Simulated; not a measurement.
# AlBH₅ (doublet): one geometry, many settings at distance Al1–H4 along a hydrogen transfer = 2.259 Å

What do other methods and options give for AlBH₅ (doublet) at this geometry, and how long do they take?

Computed with an electronic-structure code, Gaussian basis. Level: the settings change from run to run.

8 further runs of the same task are left out: 2 for a mislabelled method, 5 that didn't finish, 1 set aside as unsound or not needed.

## (1) What is computed

The geometry derives from fragments relaxed apart (PBE0/def2-TZVP) and kept rigid, so it is no stationary point. A hydrogen atom is moved between rigid fragments.

7 atoms, charge 0, spin multiplicity 2.

Atoms are counted from 1 here; the program's logs count them from 0.

Bond lengths: Al1–H2 1.586 Å, Al1–H3 1.586 Å, H4–B5 1.282 Å, B5–H6 1.191 Å, B5–H7 1.191 Å. Angles: H2–Al1–H3 120.0°, H4–B5–H6 115.3°, H4–B5–H7 115.3°, H6–B5–H7 129.4°.

## (2) CASSCF(11,7)/6-31G

Contents of in.yaml:

```yaml
crystal:
  periodic: [false, false, false]
  atoms:
    - {symbol: Al, position_ang: [-1.100216, 0.000000, 0.000000]}
    - {symbol: H, position_ang: [-1.893140, 1.373384, 0.000000]}
    - {symbol: H, position_ang: [-1.893140, -1.373384, 0.000000]}
    - {symbol: H, position_ang: [1.158784, 0.000000, 0.000000]}
    - {symbol: B, position_ang: [2.440784, 0.000000, 0.000000]}
    - {symbol: H, position_ang: [2.949857, 0.000000, 1.077008]}
    - {symbol: H, position_ang: [2.949857, 0.000000, -1.077008]}
basis:
  gaussian: {orbitals: 6-31G}
magnetization: {spin_polarized: false, initial_magnetization: 1}
correlation: {active_space: {window: {electrons: 11, orbitals: 7}}}
scf: {lower_state_search: off}
output: {forces: true}
```

Launch:

```sh
dft run in.yaml --threads 1 --pin off --events-out ev --progress --plain --max-ram 2393MiB
```

Output (excerpt; [...] marks lines left out):

```text
Functional definition: HF
  name "HF"
  cite "Fock, Z. Phys. 61, 126 (1930) doi:10.1007/BF01340294"
  parent pbe
[...]
424 factors; integrals over basis functions are off by at most 2.6e-4 eV
[...]
mean field -7329.06508671 eV, -269.3381741178 hartree, gradient 2.7e-6 eV, S^2 0.750000; 0 other end points of the search recorded, 0 dependent functions left out
reference -7329.06508671 eV, -269.3381741178 hartree; 12, 11 occupied and 20, 21 virtual orbitals, 424 factors
state -7329.18015841 eV, -269.3424029248 hartree
[...]
Total energy: -7329.18015841 eV, -269.3424029248 hartree
Atom 0 at    -1.100216     0.000000     0.000000 Å, force    -0.319588     0.000000    -0.000000 eV/Å
Atom 1 at    -1.893140     1.373384     0.000000 Å, force    -0.418647     0.368539     0.000000 eV/Å
Atom 2 at    -1.893140    -1.373384     0.000000 Å, force    -0.418647    -0.368539     0.000000 eV/Å
Atom 3 at     1.158784     0.000000     0.000000 Å, force     2.364173     0.000000     0.000000 eV/Å
Atom 4 at     2.440784     0.000000     0.000000 Å, force    -1.834730    -0.000000     0.000000 eV/Å
Atom 5 at     2.949857     0.000000     1.077008 Å, force     0.313719    -0.000000    -0.352709 eV/Å
Atom 6 at     2.949857     0.000000    -1.077008 Å, force     0.313719     0.000000     0.352709 eV/Å
Dipole moment:     0.314419    -0.000000     0.000000 e Å
Checks for a lower state left out: stability, starts, cluster_reference, orbital_swaps, neighbouring_geometries, increment
```

It took 0.6 s on 1 thread of AMD EPYC 9R14, shared host.

From the report: 147 determinants; active occupations 2.00, 2.00, 2.00, 2.00, 1.99, 1.00, 0.01.

## (3) CCSDT(Q) on UHF/6-31G

Edit in.yaml of step 2 so:

```diff
@@ -12,5 +12,4 @@
   gaussian: {orbitals: 6-31G}
-magnetization: {spin_polarized: false, initial_magnetization: 1}
-correlation: {active_space: {window: {electrons: 11, orbitals: 7}}}
-scf: {lower_state_search: off}
-output: {forces: true}
+magnetization: {spin_polarized: true, initial_magnetization: 1}
+correlation: {method: ccsdt_q, electrons: valence}
+scf: {lower_state_search: full}
```

Same command.

Output (excerpt; [...] marks lines left out):

```text
Functional definition: HF
  name "HF"
  cite "Fock, Z. Phys. 61, 126 (1930) doi:10.1007/BF01340294"
  parent pbe
[...]
713 factors; integrals over basis functions are off by at most 1.8e-7 eV
[...]
mean field -7329.10095733 eV, -269.3394923389 hartree, gradient 1.7e-6 eV, S^2 0.755642; 9 other end points of the search recorded, 0 dependent functions left out
determinant -7329.10095733 eV, -269.3394923389 hartree, with singles and doubles -7332.36639561 eV, -269.4594949823 hartree
determinant -7328.22224945 eV, -269.3072004200 hartree, with singles and doubles -7331.64372588 eV, -269.4329373594 hartree
determinant -7327.18880061 eV, -269.2692218755 hartree, with singles and doubles -7330.75569143 eV, -269.4003026954 hartree
6 core orbitals not correlated: weight in the atoms' cores, before any rotation towards them, 1.000 or more for the frozen orbitals, at most 0.000 for the correlated occupied ones
reference -7329.10095733 eV, -269.3394923389 hartree; 6, 5 occupied and 20, 21 virtual orbitals, 713 factors
second order -2.40172369 eV of doubles, -0.00000000 eV of singles
cycle   1  -2.98285449 eV  change   -5.8e-1 eV  update   6.4e-2
[...]
cycle  15  -3.32964293 eV  change   -4.2e-7 eV  update   3.3e-7
perturbative correction -0.00103970 eV, -0.0000382085 hartree
Total energy: -7332.43163996 eV, -269.4618926680 hartree
```

It took 7 s on 1 thread of AMD EPYC 9R14, shared host.

From the report: ⟨S²⟩ of the determinant 0.756 (pure doublet: 0.75); correlation -3.3307 eV; T1 0.011; largest double amplitude 0.05.

## (4) CASCI(1,5)/STO-3G

Edit in.yaml of step 3 so:

```diff
@@ -11,5 +11,4 @@
 basis:
-  gaussian: {orbitals: 6-31G}
-magnetization: {spin_polarized: true, initial_magnetization: 1}
-correlation: {method: ccsdt_q, electrons: valence}
-scf: {lower_state_search: full}
+  gaussian: {orbitals: STO-3G}
+magnetization: {spin_polarized: false, initial_magnetization: 1}
+correlation: {active_space: {window: {electrons: 1, orbitals: 5}, fixed_orbitals: true}}
```

Same command.

Output:

```text
Functional definition: HF
  name "HF"
  cite "Fock, Z. Phys. 61, 126 (1930) doi:10.1007/BF01340294"
  parent pbe
  exchange = exact_x
  correlation = 0
218 factors; integrals over basis functions are off by at most 5.8e-5 eV
mean field evaluation 1: about -7240.0588 eV, gradient 1.4e1 eV
mean field evaluation 2: about -7240.0697 eV, gradient 1.4e1 eV
mean field evaluation 4: about -7241.6177 eV, gradient 7.4e-1 eV
mean field evaluation 8: about -7241.6243 eV, gradient 4.2e-5 eV
mean field -7241.62428455 eV, -266.1247839081 hartree, gradient 2.4e-6 eV, S^2 0.750000; 0 other end points of the search recorded, 0 dependent functions left out
reference -7241.62428455 eV, -266.1247839081 hartree; 12, 11 occupied and 7, 8 virtual orbitals, 218 factors
state -7241.62428455 eV, -266.1247839081 hartree
Total energy: -7241.62428455 eV, -266.1247839081 hartree
```

Run time: 0.12 s. Hardware: 1 thread of AMD EPYC 9R14, shared host.

From the report: 3 determinants; active occupations 1.00, 0.00, 0.00, 0.00, 0.00. With so small a space the active step adds no correlation: the energy is the mean field's.

## (5) CCSD on ROHF/6-31G

Edit in.yaml of step 4 so:

```diff
@@ -11,4 +11,6 @@
 basis:
-  gaussian: {orbitals: STO-3G}
+  gaussian: {orbitals: 6-31G}
 magnetization: {spin_polarized: false, initial_magnetization: 1}
-correlation: {active_space: {window: {electrons: 1, orbitals: 5}, fixed_orbitals: true}}
+correlation: {method: ccsd, electrons: outside_noble_gas, diis_vectors: 4}
+accuracy: high
+scf: {lower_state_search: light}
```

Launched as before.

Output (excerpt; [...] marks lines left out):

```text
Functional definition: HF
  name "HF"
  cite "Fock, Z. Phys. 61, 126 (1930) doi:10.1007/BF01340294"
  parent pbe
[...]
765 factors; integrals over basis functions are off by at most 5.6e-9 eV
[...]
mean field -7329.06517341 eV, -269.3381773042 hartree, gradient 2.1e-8 eV, S^2 0.750000; 7 other end points of the search recorded, 0 dependent functions left out
[...]
determinant -7329.06517341 eV, -269.3381773042 hartree, with singles and doubles -7332.36588675 eV, -269.4594762818 hartree
determinant -7328.13014804 eV, -269.3038157553 hartree, with singles and doubles -7331.64436341 eV, -269.4329607881 hartree
determinant -7327.10353623 eV, -269.2660884675 hartree, with singles and doubles -7330.75565534 eV, -269.4003013692 hartree
6 core orbitals not correlated: weight in the atoms' cores, before any rotation towards them, 1.000 or more for the frozen orbitals, at most 0.000 for the correlated occupied ones
reference -7329.06517341 eV, -269.3381773042 hartree; 6, 5 occupied and 20, 21 virtual orbitals, 765 factors
second order -2.41548087 eV of doubles, -0.01847104 eV of singles
cycle   1  -3.30072395 eV  change   -1.1e-5 eV  update   2.8e-4
[...]
cycle  18  -3.30076762 eV  change  -9.5e-10 eV  update  6.6e-10
Total energy: -7332.36594103 eV, -269.4594782768 hartree
```

Wall time 1.6 s (1 thread of AMD EPYC 9R14, shared host).

From the report: correlation -3.3008 eV; T1 0.013; largest double amplitude 0.05.

## (6) HF/cc-pVDZ

Edit in.yaml of step 5 so:

```diff
@@ -11,6 +11,5 @@
 basis:
-  gaussian: {orbitals: 6-31G}
-magnetization: {spin_polarized: false, initial_magnetization: 1}
-correlation: {method: ccsd, electrons: outside_noble_gas, diis_vectors: 4}
-accuracy: high
-scf: {lower_state_search: light}
+  gaussian: {orbitals: cc-pVDZ}
+magnetization: {spin_polarized: true, initial_magnetization: 1}
+hamiltonian: {xc: hf}
+output: {forces: true, orbitals: {seedname: orbitals}}
```

Launched as before.

Output (excerpt; [...] marks lines left out):

```text
Functional definition: HF
  name "HF"
  cite "Fock, Z. Phys. 61, 126 (1930) doi:10.1007/BF01340294"
  parent pbe
[...]
525 factors; integrals over basis functions are off by at most 1.3e-3 eV
[...]
mean field -7330.45346116 eV, -269.3891959379 hartree, gradient 2.8e-5 eV, S^2 0.757553; 3 other end points of the search recorded, 0 dependent functions left out
[...]
reference -7330.45346116 eV, -269.3891959379 hartree; 12, 11 occupied and 45, 46 virtual orbitals, 525 factors
Total energy: -7330.45346116 eV, -269.3891959379 hartree
Atom 0 at    -1.100216     0.000000     0.000000 Å, force    -0.577710    -0.000000    -0.000000 eV/Å
Atom 1 at    -1.893140     1.373384     0.000000 Å, force    -0.281705     0.181925     0.000000 eV/Å
Atom 2 at    -1.893140    -1.373384     0.000000 Å, force    -0.281705    -0.181925     0.000000 eV/Å
Atom 3 at     1.158784     0.000000     0.000000 Å, force     2.025508     0.000000     0.000000 eV/Å
Atom 4 at     2.440784     0.000000     0.000000 Å, force    -1.806313     0.000000    -0.000000 eV/Å
Atom 5 at     2.949857     0.000000     1.077008 Å, force     0.460963     0.000000    -0.057671 eV/Å
Atom 6 at     2.949857     0.000000    -1.077008 Å, force     0.460963    -0.000000     0.057671 eV/Å
Dipole moment:     0.309770    -0.000000    -0.000000 e Å
```

It took 0.84 s on 1 thread of AMD EPYC 9R14, shared host.

From the report: ⟨S²⟩ of the determinant 0.758 (pure doublet: 0.75).

## (7) MP2 on UHF/cc-pVDZ

Edit in.yaml of step 6 so:

```diff
@@ -13,3 +13,2 @@
 magnetization: {spin_polarized: true, initial_magnetization: 1}
-hamiltonian: {xc: hf}
-output: {forces: true, orbitals: {seedname: orbitals}}
+correlation: {method: mp2, electrons: valence}
```

The command is unchanged.

Output:

```text
Functional definition: HF
  name "HF"
  cite "Fock, Z. Phys. 61, 126 (1930) doi:10.1007/BF01340294"
  parent pbe
  exchange = exact_x
  correlation = 0
525 factors; integrals over basis functions are off by at most 1.3e-3 eV
mean field evaluation 1: about -7329.3490 eV, gradient 9.0e0 eV
mean field evaluation 2: about -7329.3777 eV, gradient 9.0e0 eV
mean field evaluation 4: about -7330.4431 eV, gradient 5.8e-1 eV
mean field evaluation 8: about -7330.4535 eV, gradient 3.8e-3 eV
mean field evaluation 16: about -7329.8403 eV, gradient 3.4e0 eV
mean field evaluation 32: about -7330.4416 eV, gradient 7.8e-1 eV
mean field -7330.45346116 eV, -269.3891959379 hartree, gradient 1.6e-6 eV, S^2 0.757553; 6 other end points of the search recorded, 0 dependent functions left out
6 core orbitals not correlated: weight in the atoms' cores, before any rotation towards them, 1.000 or more for the frozen orbitals, at most 0.000 for the correlated occupied ones
reference -7330.45346116 eV, -269.3891959379 hartree; 6, 5 occupied and 45, 46 virtual orbitals, 525 factors
second order -4.18806272 eV of doubles, -0.00000000 eV of singles
Total energy: -7334.64152388 eV, -269.5431044042 hartree
```

It took 0.81 s on 1 thread of AMD EPYC 9R14, shared host.

From the report: ⟨S²⟩ of the determinant 0.758 (pure doublet: 0.75).

## (8) BCCD on UHF/6-31G

Edit in.yaml of step 7 so:

```diff
@@ -11,4 +11,7 @@
 basis:
-  gaussian: {orbitals: cc-pVDZ}
+  gaussian: {orbitals: 6-31G}
 magnetization: {spin_polarized: true, initial_magnetization: 1}
-correlation: {method: mp2, electrons: valence}
+correlation: {method: bccd, electrons: outside_noble_gas}
+accuracy: high
+scf: {omitted_lower_state_checks: [cluster_reference]}
+output: {forces: true}
```

Same command.

Output (excerpt; [...] marks lines left out):

```text
Functional definition: HF
  name "HF"
  cite "Fock, Z. Phys. 61, 126 (1930) doi:10.1007/BF01340294"
  parent pbe
[...]
765 factors; integrals over basis functions are off by at most 5.6e-9 eV
[...]
mean field -7329.10095736 eV, -269.3394923398 hartree, gradient 5.1e-8 eV, S^2 0.755642; 6 other end points of the search recorded, 0 dependent functions left out
6 core orbitals not correlated: weight in the atoms' cores, before any rotation towards them, 1.000 or more for the frozen orbitals, at most 0.000 for the correlated occupied ones
reference -7329.10095736 eV, -269.3394923398 hartree; 6, 5 occupied and 20, 21 virtual orbitals, 765 factors
second order -2.40172371 eV of doubles, -0.00000000 eV of singles
cycle   1  -2.98886222 eV  change   -5.9e-1 eV  update   6.2e-2
[...]
cycle  21  -3.26431560 eV  change   6.1e-11 eV  update  8.7e-10
[...]
Total energy: -7332.36527296 eV, -269.4594537255 hartree
Atom 0 at    -1.100216     0.000000     0.000000 Å, force     0.060979     0.000000     0.000000 eV/Å
Atom 1 at    -1.893140     1.373384     0.000000 Å, force    -0.534892     0.620842    -0.000000 eV/Å
Atom 2 at    -1.893140    -1.373384     0.000000 Å, force    -0.534892    -0.620842    -0.000000 eV/Å
Atom 3 at     1.158784     0.000000     0.000000 Å, force     1.753129     0.000000    -0.000000 eV/Å
Atom 4 at     2.440784     0.000000     0.000000 Å, force    -1.682465     0.000000     0.000000 eV/Å
Atom 5 at     2.949857     0.000000     1.077008 Å, force     0.469070    -0.000000     0.076232 eV/Å
Atom 6 at     2.949857     0.000000    -1.077008 Å, force     0.469070    -0.000000    -0.076232 eV/Å
Dipole moment:     0.272667    -0.000000    -0.000000 e Å
Checks for a lower state left out: cluster_reference
```

It took 3 s on 1 thread of AMD EPYC 9R14, shared host.

From the report: ⟨S²⟩ of the determinant 0.756 (pure doublet: 0.75); correlation -3.2643 eV; largest double amplitude 0.05.

## (9) The runs in one table

Where basis and cores are those of an earlier UCCSDT(Q)/cc-pVDZ run (-7335.9621 eV), and the state is the same kind, the miss against it is given.

```tsv
level	correlated	functions	energy (eV)	from UCCSDT(Q) (meV)	time
CASSCF(11,7)/6-31G		32	-7329.1802		0.6 s
CCSDT(Q) on UHF/6-31G	valence	32	-7332.4316		7 s
CASCI(1,5)/STO-3G		19	-7241.6243		0.12 s
CCSD on ROHF/6-31G	outside noble gas	32	-7332.3659		1.6 s
HF/cc-pVDZ		57	-7330.4535	5508.7	0.84 s
MP2 on UHF/cc-pVDZ	valence	57	-7334.6415	1320.6	0.81 s
BCCD on UHF/6-31G	outside noble gas	32	-7332.3653		3 s
```

## (10) Results

| quantity | value |
| --- | --- |
| runs | 7 |
| quickest | CASCI(1,5)/STO-3G, 0.12 s |
| slowest | CCSDT(Q) on UHF/6-31G, 7 s |

In words: Total energies in different bases, with other cores or another treatment of relativity can't be set against each other. CCSDT(Q) on UHF/6-31G took 59 times as long as CASCI(1,5)/STO-3G; the jobs differ in more than the method. Hartree-Fock, CASSCF and CASCI lack dynamic correlation by design.
